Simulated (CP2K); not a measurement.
# C2H4O2 (glycolaldehyde) at HF/STO-3G

Aim: the vertical electron affinity of C2H4O2 (glycolaldehyde) at HF/STO-3G, from 2 runs. 

Program for the calculation: CP2K 2026.2.

1 further run of the same task is left out (set aside as unsound or not needed).

**What is known from experiment.**

Glycolaldehyde, HOCH₂–CHO, is held in its most stable form by an internal hydrogen bond from the hydroxyl group to the carbonyl oxygen, which closes a five-membered ring with a planar heavy-atom frame.

The geometry is probed most sharply by the rotational constants of four deuterated species, obtained by submillimetre-wave spectroscopy of the gas at room temperature and about 1.5 Pa. In the ground vibrational state, A, B and C are 17490.682, 6499.726 and 4882.948 MHz for CH₂OD–CHO; 16987.804, 6385.431 and 4843.812 MHz for CHDOH–CHO; 17150.997, 6362.875 and 4778.922 MHz for CH₂OH–CDO; and 15862.454, 6233.231 and 4663.584 MHz for CHDOH–CDO [1]. The fit uncertainties are about 0.0002 MHz or less [1]. The differences between the sets are isotopic, so each must be compared with a calculation using the matching masses. In the CHD species, either position of the deuterium gives the same constants, since the two forms are mirror images. Vibrational averaging separates all these constants from equilibrium ones by far more than the fit uncertainties, typically by up to about 1%.

The charge distribution is represented by a total dipole moment of 2.34 ± 0.01 D for the monomer, a microwave value quoted from earlier work [2].

The hydrogen bond shows directly in the O–H stretching fundamental, at 3549 cm⁻¹ in the infrared spectrum of the monomer cooled in a supersonic helium expansion [2]. At low concentration this is the only peak seen in that region, dimer peaks appearing at lower wavenumber as the concentration rises [2]. Anharmonicity places the fundamental roughly 5% below a harmonic wavenumber.

The soft motions of the ring are known from microwave estimates, also quoted from earlier work: 195 ± 30 cm⁻¹ for the puckering mode ν₁₈ (A″), 260 ± 40 cm⁻¹ for the hydrogen-bond breathing mode ν₁₂ (A′), and about 313 cm⁻¹ for ν₁₇ (A″), the mode closest to a hydrogen-bond libration [2]. The error ranges of the first two just overlap.

Sources

[1] "The submillimeter spectrum of deuterated glycolaldehydes" (2012, arXiv:1203.0899)
[2] "Molecular Recognition in Glycolaldehyde, the Simplest Sugar: Two Isolated Hydrogen Bonds Win Over One Cooperative Pair" (2012, doi:10.1002/open.201200031)

The runs below aren't set against these values.

## 1. The molecule

The species is C2H4O2 (8 atoms), meant as a singlet with charge 0. As SMILES, `O=CCO`. The shape is that of a PBE0-D4/def2-TZVP optimisation. This is one conformer, not always the lowest.

Bond lengths: O1–C2 1.203 Å, C2–C3 1.497 Å, C3–O4 1.387 Å, C2–H5 1.108 Å, C3–H6 1.102 Å, C3–H7 1.102 Å, O4–H8 0.969 Å. Angles: O1–C2–C3 121.7°, C2–C3–O4 112.2°, O1–C2–H5 121.6°, C3–C2–H5 116.7°, C2–C3–H6 107.5°, C2–C3–H7 107.6°, O4–C3–H6 111.6°, O4–C3–H7 111.6°, C3–O4–H8 105.9°, H6–C3–H7 106.0°.

## 2. The energy at HF/STO-3G

run.inp

```
&GLOBAL
    PROJECT_NAME run
    RUN_TYPE ENERGY
    PRINT_LEVEL MEDIUM
&END GLOBAL

&FORCE_EVAL
    METHOD QUICKSTEP
    &DFT
        BASIS_SET_FILE_NAME ./sto_3g.basis
        POTENTIAL_FILE_NAME POTENTIAL
        CHARGE 0
        MULTIPLICITY 1
        &QS
            METHOD GAPW
            EPS_DEFAULT 1.0E-10
        &END QS
        &MGRID
            CUTOFF 280
            REL_CUTOFF 50
            NGRIDS 4
        &END MGRID
        &POISSON
            PERIODIC NONE
            POISSON_SOLVER WAVELET
        &END POISSON
        &SCF
            SCF_GUESS ATOMIC
            EPS_SCF 1.0E-07
            MAX_SCF 80
            ADDED_MOS 5
            &DIAGONALIZATION
                ALGORITHM STANDARD
            &END DIAGONALIZATION
            &MIXING
                METHOD DIRECT_P_MIXING
                ALPHA 0.4
            &END MIXING
        &END SCF
        &XC
            &XC_FUNCTIONAL NONE
            &END XC_FUNCTIONAL
            &HF
                FRACTION 1
                &SCREENING
                    EPS_SCHWARZ 1.0E-10
                    SCREEN_ON_INITIAL_P F
                &END SCREENING
                &INTERACTION_POTENTIAL
                    POTENTIAL_TYPE COULOMB
                &END INTERACTION_POTENTIAL
                &MEMORY
                    MAX_MEMORY 1050
                &END MEMORY
            &END HF
        &END XC
        &PRINT
            &MOMENTS
                PERIODIC F
                REFERENCE COM
                MAX_MOMENT 1
            &END MOMENTS
            &MO ON
                ENERGIES T
                OCCUPATION_NUMBERS T
                NDIGITS 6
                &EACH
                    QS_SCF 0
                &END EACH
                ADD_LAST NUMERIC
            &END MO
            &LOWDIN ON
            &END LOWDIN
            &HIRSHFELD OFF
            &END HIRSHFELD
        &END PRINT
    &END DFT
    &SUBSYS
        &CELL
            ABC [angstrom] 12.7 12.7 12.7
            PERIODIC NONE
        &END CELL
        &COORD
            O      5.710650     6.150150     5.016250
            C      6.574050     6.627050     5.704550
            C      6.632750     6.376250     7.178850
            O      5.600150     5.557850     7.611650
            H      7.365650     7.273950     5.278350
            H      7.618850     5.937950     7.402250
            H      6.613250     7.355450     7.683750
            H      5.081150     5.344550     6.821750
        &END COORD
        &KIND O
            BASIS_SET STO-3G
            POTENTIAL ALL
            LEBEDEV_GRID 194
            RADIAL_GRID 100
        &END KIND
        &KIND C
            BASIS_SET STO-3G
            POTENTIAL ALL
            LEBEDEV_GRID 194
            RADIAL_GRID 100
        &END KIND
        &KIND H
            BASIS_SET STO-3G
            POTENTIAL ALL
            LEBEDEV_GRID 194
            RADIAL_GRID 100
        &END KIND
    &END SUBSYS
&END FORCE_EVAL
```

Launch:

```sh
$ OMP_NUM_THREADS=1 cp2k.psmp -i run.inp > run.out 2>&1
```

The log of the run:

```text
CP2K| version string:                                       CP2K version 2026.2
[...]
 GLOBAL| Method name                                                        CP2K
[...]
 GLOBAL| Run type                                                         ENERGY
[...]
 DFT| Spin restricted Kohn-Sham (RKS) calculation                            RKS
 DFT| Multiplicity                                                             1
[...]
 DFT| Charge                                                                   0
[...]
 QS| Method:                                                                GAPW
[...]
 QS| Density cutoff [a.u.]:                                                140.0
[...]
 QS| Relative density cutoff [a.u.]:                                        25.0
[...]
                             - Atoms:                                          8
[...]
                             - Spherical basis functions:                     24
[...]
 Number of electrons:                                                         32
[...]
     1 P_Mix/Diag. 0.40E+00    1.5     1.17671892      -224.4765799472 -2.24E+02
[...]
    19 DIIS/Diag.  0.92E-07    0.9     0.00000003      -224.7665901260 -2.84E-14
  *** SCF run converged in    19 steps ***
[...]
  Overlap energy of the core charge distribution:               0.00000429767184
  Self energy of the core charge distribution:               -209.68762952931704
  Core Hamiltonian energy:                                    -22.99593999990993
  Hartree energy:                                              65.73396846213905
  Exchange-correlation energy:                                  0.00000000000000
  Hartree-Fock Exchange energy:                               -28.48118248377609
[...]
                     Mulliken Population Analysis
 #  Atom  Element  Kind  Atomic population                           Net charge
       1     O        1          8.220614                             -0.220614
       2     C        2          5.857577                              0.142423
       3     C        2          6.011521                             -0.011521
       4     O        1          8.310864                             -0.310864
       5     H        3          0.942690                              0.057310
       6     H        3          0.932673                              0.067327
       7     H        3          0.932595                              0.067405
       8     H        3          0.791467                              0.208533
 # Total charge                             32.000000                  0.000000
[...]
  Dipole moment [Debye]
    X=  0.1301306E+01 Y=  0.1014823E+01 Z= -0.4682886E+00  Total=      1.7153888
 ENERGY| Total FORCE_EVAL ( QS ) energy [hartree]           -224.766590126017974
[...]
```

Wall time 19 s (1 thread of Arm Neoverse V1, shared host); peak memory 0.75 GiB.

## 3. The doublet anion at the same level

gas.inp

```
&GLOBAL
  PROJECT gas
  RUN_TYPE ENERGY
  PRINT_LEVEL MEDIUM
&END

&FORCE_EVAL
  METHOD QUICKSTEP
  &DFT
    BASIS_SET_FILE_NAME ./sto_3g.basis
    POTENTIAL_FILE_NAME POTENTIAL
    CHARGE -1
    MULTIPLICITY 2
    UKS T
    &QS
      METHOD GAPW
      EPS_DEFAULT 1.0E-10
    &END
    &MGRID
      CUTOFF 280
      REL_CUTOFF 50
      NGRIDS 4
    &END
    &POISSON
      PERIODIC NONE
      POISSON_SOLVER WAVELET
    &END
    &SCF
      SCF_GUESS ATOMIC
      EPS_SCF 1.0E-06
      MAX_SCF 40
      &OT
        MINIMIZER DIIS
        PRECONDITIONER FULL_ALL
      &END
      &OUTER_SCF
        EPS_SCF 1.0E-06
        MAX_SCF 10
      &END
    &END
    &XC
      &XC_FUNCTIONAL NONE
      &END
      &HF
        FRACTION 1
        &SCREENING
          EPS_SCHWARZ 1.0E-10
        &END
        &MEMORY
          MAX_MEMORY 1050
        &END
      &END
    &END
    &PRINT
      &MOMENTS
        PERIODIC F
        REFERENCE COM
        MAX_MOMENT 1
      &END
      &MO_CUBES
        NLUMO 1
        NHOMO -1
        WRITE_CUBE F
      &END
      &LOWDIN ON
      &END
      &HIRSHFELD OFF
      &END
    &END
  &END
  &SUBSYS
    &CELL
      ABC 12.7 12.7 12.7
      PERIODIC NONE
    &END
    &COORD
      O     -0.677400    -0.184900    -1.577900
      C      0.186000     0.292000    -0.889600
      C      0.244700     0.041200     0.584700
      O     -0.787900    -0.777200     1.017500
      H      0.977600     0.938900    -1.315800
      H      1.230800    -0.397100     0.808100
      H      0.225200     1.020400     1.089600
      H     -1.306900    -0.990500     0.227600
    &END
    &TOPOLOGY
      &CENTER_COORDINATES
      &END
    &END
    &KIND O
      BASIS_SET STO-3G
      POTENTIAL ALL
      LEBEDEV_GRID 194
      RADIAL_GRID 100
    &END
    &KIND C
      BASIS_SET STO-3G
      POTENTIAL ALL
      LEBEDEV_GRID 194
      RADIAL_GRID 100
    &END
    &KIND H
      BASIS_SET STO-3G
      POTENTIAL ALL
      LEBEDEV_GRID 194
      RADIAL_GRID 100
    &END
  &END
&END
```

Launch:

```sh
$ OMP_NUM_THREADS=1 cp2k.psmp -i gas.inp -o gas.out
```

The log of the run, shortened:

```text
CP2K| version string:                                       CP2K version 2026.2
[...]
 GLOBAL| Method name                                                        CP2K
[...]
 GLOBAL| Run type                                                         ENERGY
[...]
 DFT| Spin unrestricted (spin-polarized) Kohn-Sham calculation               UKS
 DFT| Multiplicity                                                             2
[...]
 DFT| Charge                                                                  -1
[...]
 QS| Method:                                                                GAPW
[...]
 QS| Density cutoff [a.u.]:                                                140.0
[...]
 QS| Relative density cutoff [a.u.]:                                        25.0
[...]
                             - Atoms:                                          8
[...]
                             - Spherical basis functions:                     24
[...]
 Number of electrons:                                                         17
[...]
     1 OT DIIS     0.15E+00    1.7     0.18448672      -216.7148117730 -2.17E+02
[...]
     5 OT DIIS     0.15E+00    1.2     0.00000061      -224.5342710857 -2.00E-09
  *** SCF run converged in     5 steps ***
[...]
  Overlap energy of the core charge distribution:               0.00000429767184
  Self energy of the core charge distribution:               -209.68762952931704
  Core Hamiltonian energy:                                    -21.22571024169077
  Hartree energy:                                              64.46934607877638
  Exchange-correlation energy:                                  0.00000000000000
  Hartree-Fock Exchange energy:                               -29.11186776193991
[...]
                     Mulliken Population Analysis
 #  Atom  Element  Kind  Atomic population (alpha,beta) Net charge  Spin moment
       1     O        1         4.517276     3.967698    -0.484974     0.549578
       2     C        2         3.340131     2.813628    -0.153759     0.526503
       3     C        2         2.962425     3.044429    -0.006854    -0.082004
       4     O        1         4.186630     4.184212    -0.370842     0.002418
[...]
  Dipole moment [Debye]
    X= -0.3729885E+00 Y= -0.7104251E+00 Z=  0.2240207E+01  Total=      2.3795696
[...]
 HOMO - LUMO gap [eV] :   19.330804
 ENERGY| Total FORCE_EVAL ( QS ) energy [hartree]           -224.534271085667910
[...]
```

Run time: 59 s. Hardware: 1 thread of Arm Neoverse V1, shared host; peak memory 0.79 GiB.

## 4. Summary of results

Level: HF/STO-3G.

| quantity | value |
| --- | --- |
| singlet C2H4O2: total energy | -224.76659 Eh |
| singlet C2H4O2: dipole moment | 1.72 D |
| singlet C2H4O2: HOMO energy | -9.63 eV |
| singlet C2H4O2: LUMO energy | 7.49 eV |
| singlet C2H4O2: HOMO–LUMO gap | 17.12 eV |
| doublet anion: total energy | -224.53427 Eh |
| doublet anion: HOMO energy (highest over α and β) | 5.26 eV |
| doublet anion: LUMO energy (lowest over α and β) | 20.78 eV |
| doublet anion: ⟨S²⟩ | 0.754 |
| vertical electron affinity (to the doublet anion) | -6.322 eV |

In words: The anion lies 6.32 eV (610 kJ/mol) above the neutral: the electron isn't bound at this level, and such a value depends on the basis. Without diffuse functions anions come out too high. Hartree–Fock misses the correlation that binds many anions. In a minimal basis such a difference can be off by several eV, whatever the method. The HOMO (doublet anion) lies at positive energy, 5.26 eV: the electron is unbound at this level or held by a compact basis; values depend on the basis.
